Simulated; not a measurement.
## Rock-salt SrS: how far can PBE be trusted?

Programs: an electronic-structure code.

For which of these properties of rock-salt SrS does PBE miss the measurement, in which direction and by how much: lattice constant a, cohesive energy?

PBE misses both: it makes the lattice constant a slightly too long (+0.55 %, against a value not corrected for heat and zero-point motion) and the cohesive energy too small (-0.25 eV/atom).

| property | PBE | LDA | HSE06 | PBE0 | reference | PBE less reference |
|---|---|---|---|---|---|---|
| equilibrium lattice constant a (Å) | 6.057 | 5.904 | 6.035 | 6.033 | 6.024* | +0.55 % |
| bulk modulus (GPa) | 48.6 | 58.4 | 51.5 | 51.8 | – | – |
| cohesive energy (eV/atom) | 4.50 | 5.14 | 4.54 | 4.55 | 4.75 ± 0.03 | -0.25 eV/atom |

Where no measured value is used, PBE differs from HSE06 by -5.6 % in the bulk modulus.

A star marks values at room or unstated temperature without corrections; heat and zero-point motion as a rule enlarge cells and lower moduli and gaps.

A correction of the measured lattice constant would as a rule widen PBE's miss.

Free atoms are spin-polarised, in the lowest state found; at levels without +SOC their spin–orbit coupling is left out.

Differences are worked out from the printed values.

The references are measured values: lattice constant a temperature unstated, cohesive energy derived from tabulated measurements.

Unless a row names a cell, each level is at its own relaxed cell.

The program's density-functional and Hartree–Fock values are scalar-relativistic unless marked +SOC, with PAW data made under PBE.

References as tabulated in Roshan et al. (2021), arXiv:2110.13857. Worked out here from the CRC Handbook's enthalpies at 298 K, with a Debye model for the thermal and zero-point parts: SrS.
